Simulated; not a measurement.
Task: FeSi in space group P2_13 (No. 198; Fe on 4a, Si on 4a) is relaxed with DFT-PBEsol with PAW potentials. What lattice parameters of the conventional cell result?

Result: a = 4.403 Å.

Task: Give the free coordinates with the occupied sites.

Result: In one choice of origin and axes:

```tsv
atom	site	symmetry	x	y	z
Fe	4a	.3.	0.1369	0.1369	0.1369
Si	4a	.3.	0.8410	0.8410	0.8410
```

Task: Is it a metal or does it have a gap at this level?

Result: A gap of 0.13 eV, indirect.

Measured, for comparison: gap (eV) 0.05 [indirect, transport; temperature not stated; as given in Jan M Tomczak, Journal of Physics Condensed Matter (2018), arXiv:1802.07220] against 0.13; HSE06 1.47. The calculation is for a static lattice.

The cell was relaxed with PBEsol under the symmetry of its start. The workflow began spin-polarised and lost its moments.

Potentials: the later of the program's two PAW sets.
